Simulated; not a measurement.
**The cluster K₂I+: a spread of methods and bases**

How do the results and run time of the cluster K₂I+ respond when the settings are drawn wide?

Method: the settings change from run to run; program: unnamed code, Gaussian basis.

4 further runs of the same task are left out: 4 set aside as unsound or not needed. Runs told in other sessions of the task aren't counted.

## (1) The relaxed structure

The geometry comes from an earlier relaxation with r2SCAN-D4 in a triple-zeta def2 set; it is a stationary point. I takes a core potential in def2 sets; no spin-orbit term is included.

3 atoms, charge 1, spin multiplicity 1.

Atoms are counted from 1 here; the program's logs count them from 0.

Bond lengths: K1–I3 3.222 Å, K2–I3 3.222 Å. Angles: K1–I3–K2 179.9°.

## (2) revPBE/def2-SVP

Set apart from the defaults: charge +2, multiplicity 2, a point charge of -1.00 e beside it, D3(BJ) dispersion, the search for lower states set to full.

in.yaml

```yaml
crystal:
  periodic: [false, false, false]
  atoms:
    - {symbol: K, position_ang: [-2.514662, -1.617830, 1.201218]}
    - {symbol: K, position_ang: [2.515384, 1.616785, -1.201134]}
    - {symbol: I, position_ang: [-0.000712, 0.001045, -0.000084]}
basis:
  gaussian: {orbitals: def2-SVP, point_charges: [{charge: -1.00, position_ang: [7.460, -0.768, -0.568]}]}
total_charge: 2
magnetization: {spin_polarized: true, initial_magnetization: 1}
hamiltonian: {xc: {name: revPBE}, dispersion: d3bj}
scf: {lower_state_search: full}
output: {forces: true}
```

Run with:

```bash
$ dft run in.yaml --threads 4 --pin off --events-out ev --progress --plain --max-ram 3916MiB
```

Log:

```text
Functional definition: revPBE
  name "revPBE"
  cite "Zhang & Yang, Phys. Rev. Lett. 80, 890 (1998) doi:10.1103/PhysRevLett.80.890"
  cite "Perdew, Burke & Ernzerhof, Phys. Rev. Lett. 77, 3865 (1996) doi:10.1103/PhysRevLett.77.3865"
  parameter kappa = 1.245
  parameter beta = 0.06672455060314922
  exchange = pbe_x(kappa = kappa, mu = beta*pi^2/3)
  correlation = pbe_c(beta = beta)
868 factors; their error is unknown
mean field evaluation 1: about -40728.6590 eV, gradient 2.7e1 eV
mean field evaluation 2: about -40730.1339 eV, gradient 2.5e1 eV
mean field evaluation 4: about -40733.0472 eV, gradient 3.1e0 eV
mean field evaluation 8: about -40733.1396 eV, gradient 2.8e-1 eV
mean field evaluation 16: about -40733.1008 eV, gradient 1.6e-2 eV
mean field evaluation 32: about -40733.1008 eV, gradient 2.8e-5 eV
mean field evaluation 64: about -40733.0840 eV, gradient 5.3e-5 eV
mean field evaluation 96: about -40732.9182 eV, gradient 4.9e0 eV
mean field evaluation 128: about -40733.1403 eV, gradient 2.1e-2 eV
mean field evaluation 160: about -40733.1008 eV, gradient 4.6e-4 eV
mean field evaluation 192: about -40733.1231 eV, gradient 3.9e-1 eV
mean field -40733.10076044 eV, -1496.9138430588 hartree, gradient 5.2e-8 eV, S^2 0.751373; 13 other end points of the search recorded, 0 dependent functions left out
the calculation of the forces begins
reference -40733.10084389 eV, -1496.9138461254 hartree; 31, 30 occupied and 43, 44 virtual orbitals, 868 factors
Total energy: -40733.21488847 eV, -1496.9180371864 hartree
Atom 0 at    -2.514662    -1.617830     1.201218 Å, force    -0.673729    -0.500958     0.358063 eV/Å
Atom 1 at     2.515384     1.616785    -1.201134 Å, force     1.240452     0.339720    -0.346133 eV/Å
Atom 2 at    -0.000712     0.001045    -0.000084 Å, force     0.002025    -0.028847     0.015565 eV/Å
Dipole moment:     0.099915     0.000947    -0.014226 e Å
```

Wall time 15 s (4 threads of Arm Neoverse V2, shared host).

Largest force 1.332 eV/Å, ⟨S²⟩ 0.751.

## (3) CAM-B3LYP/def2-TZVP

Options: unrestricted orbitals, D3(BJ) dispersion.

in.yaml

```yaml
crystal:
  periodic: [false, false, false]
  atoms:
    - {symbol: K, position_ang: [-2.514662, -1.617830, 1.201218]}
    - {symbol: K, position_ang: [2.515384, 1.616785, -1.201134]}
    - {symbol: I, position_ang: [-0.000712, 0.001045, -0.000084]}
basis:
  gaussian: {orbitals: def2-TZVP}
total_charge: 1
magnetization: {spin_polarized: true, initial_magnetization: 0}
hamiltonian: {xc: {name: CAM-B3LYP}, dispersion: d3bj}
output: {forces: true}
```

Launched as before.

Log, cut to the lines that bear on the results:

```text
Functional definition: CAM-B3LYP
  name "CAM-B3LYP"
  cite "Yanai, Tew & Handy, Chem. Phys. Lett. 393, 51 (2004) doi:10.1016/j.cplett.2004.06.011"
  cite "Iikura, Tsuneda, Yanai & Hirao, J. Chem. Phys. 115, 3540 (2001) doi:10.1063/1.1383587"
  cite "Becke, Phys. Rev. A 38, 3098 (1988) doi:10.1103/PhysRevA.38.3098"
  cite "Lee, Yang & Parr, Phys. Rev. B 37, 785 (1988) doi:10.1103/PhysRevB.37.785"
  cite "Vosko, Wilk & Nusair, Can. J. Phys. 58, 1200 (1980) doi:10.1139/p80-159"
[...]
  # Exact exchange under (alpha + beta erf(omega r))/r, Becke's under what is left of 1/r.
[...]
1128 factors; integrals over basis functions are off by at most 2.3e-4 eV
297 factors; integrals over basis functions are off by at most 7.1e-5 eV
[...]
mean field -40750.96302191 eV, -1497.5702690604 hartree, gradient 8.6e-5 eV, S^2 0.000000; 0 other end points of the search recorded, 0 dependent functions left out
[...]
reference -40750.96316134 eV, -1497.5702741843 hartree; 31, 31 occupied and 85, 85 virtual orbitals, 1128 factors
Total energy: -40751.05249691 eV, -1497.5735572060 hartree
Atom 0 at    -2.514662    -1.617830     1.201218 Å, force     0.038176     0.024637    -0.018258 eV/Å
Atom 1 at     2.515384     1.616785    -1.201134 Å, force    -0.038259    -0.024516     0.018248 eV/Å
Atom 2 at    -0.000712     0.001045    -0.000084 Å, force     0.000083    -0.000121     0.000010 eV/Å
Dipole moment:     0.001313    -0.001925     0.000156 e Å
```

It took 3.6 s on 4 threads of Arm Neoverse V2, shared host.

Largest force 0.049 eV/Å, ⟨S²⟩ 0.000.

## (4) r2SCAN0/def2-mTZVP

This run has atoms shaken by 0.03 Å, D3(BJ) dispersion.

in.yaml

```yaml
crystal:
  periodic: [false, false, false]
  atoms:
    - {symbol: K, position_ang: [-2.519148, -1.665629, 1.187047]}
    - {symbol: K, position_ang: [2.527457, 1.563509, -1.185580]}
    - {symbol: I, position_ang: [0.063576, -0.027769, 0.037600]}
basis:
  gaussian: {orbitals: def2-mTZVP}
total_charge: 1
hamiltonian: {xc: {name: r2SCAN0}, dispersion: d3bj}
scf: {omitted_lower_state_checks: [starts]}
output: {forces: true}
```

Same command.

Log, cut to the lines that bear on the results:

```text
Warning: the engine holds no damping parameters fitted to this dispersion correction and functional, so the run takes those fitted to r2scan0 beside the three-body term, which d3bj leaves out (hamiltonian.dispersion, under Limitations)
Functional definition: r2SCAN0
  name "r2SCAN0"
  cite "Bursch, Neugebauer, Ehlert & Grimme, J. Chem. Phys. 156, 134105 (2022) doi:10.1063/5.0086040"
  cite "Furness, Kaplan, Ning, Perdew & Sun, J. Phys. Chem. Lett. 11, 8208 (2020) doi:10.1021/acs.jpclett.0c02405"
  cite "Furness, Kaplan, Ning, Perdew & Sun, J. Phys. Chem. Lett. 11, 9248 (2020) doi:10.1021/acs.jpclett.0c03077"
  parent r2scan
[...]
780 factors; integrals over basis functions are off by at most 1.7e-4 eV
[...]
mean field -40747.83175848 eV, -1497.4551972517 hartree, gradient 2.6e-5 eV, S^2 0.000000; 0 other end points of the search recorded, 0 dependent functions left out
[...]
reference -40747.83177733 eV, -1497.4551979444 hartree; 31, 31 occupied and 41, 41 virtual orbitals, 780 factors
Total energy: -40747.85746940 eV, -1497.4561421105 hartree
Atom 0 at    -2.519148    -1.665629     1.187047 Å, force    -0.033608    -0.021650     0.016440 eV/Å
Atom 1 at     2.527457     1.563509    -1.185580 Å, force     0.202543     0.130458    -0.098997 eV/Å
Atom 2 at     0.063576    -0.027769     0.037600 Å, force    -0.168935    -0.108808     0.082556 eV/Å
Dipole moment:    -0.089740    -0.038081    -0.042890 e Å
Checks for a lower state left out: starts
```

Run time: 2.1 s. Hardware: 4 threads of Arm Neoverse V2, shared host.

Largest force 0.260 eV/Å.

## (5) All runs side by side

```
              level  charge  multiplicity               geometry  functions  energy (eV)   time
    revPBE/def2-SVP       2             2  relaxed, point charge         74   -40733.215   15 s
CAM-B3LYP/def2-TZVP       1             1                relaxed        116   -40751.052  3.6 s
 r2SCAN0/def2-mTZVP       1             1                 shaken         72   -40747.857  2.1 s
```

## (6) Results

| quantity | value |
| --- | --- |
| runs | 3 |
| quickest | r2SCAN0/def2-mTZVP, 2.1 s |
| slowest | revPBE/def2-SVP, 15 s |

What this shows: The runs differ in state or geometry as well as level, so their energies can't be set against each other. revPBE/def2-SVP took 7 times as long as r2SCAN0/def2-mTZVP. The jobs differ in tasks and options as well as level. At the r2SCAN-D4/def2-TZVP geometry and in the same state, the sound runs without point charges leave forces up to 0.05 eV/Å (CAM-B3LYP/def2-TZVP), against 0.3 eV/Å where the atoms were moved.
